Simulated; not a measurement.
### Question
CdTe (zinc blende, F-43m) is relaxed with PBE in a plane-wave PAW code. What lattice parameters of the conventional cell result?

### Answer
a = 6.618 Å.

### Question
Is it a metal or does it have a gap at this level?

### Answer
A gap of 0.58 eV, direct.

Measured, for comparison: gap (eV) 1.63 [direct; static lattice; as given in Anna Miglio, Véronique Brousseau-Couture, Emile Godbout et al., npj Computational Materials (2020), arXiv:2011.12765] against 0.58 (no spin–orbit coupling); a (Å) 6.480 [room temperature; as given in M J Lucero, T M Henderson, G E Scuseria, Journal of Physics Condensed Matter (2012), arXiv:1111.4515] against 6.618. The calculation is for a static lattice.

The PBE relaxation kept the symmetry of its start. Spin–orbit coupling is left out wherever it is not named.

Potentials: the later of the program's two PAW sets.
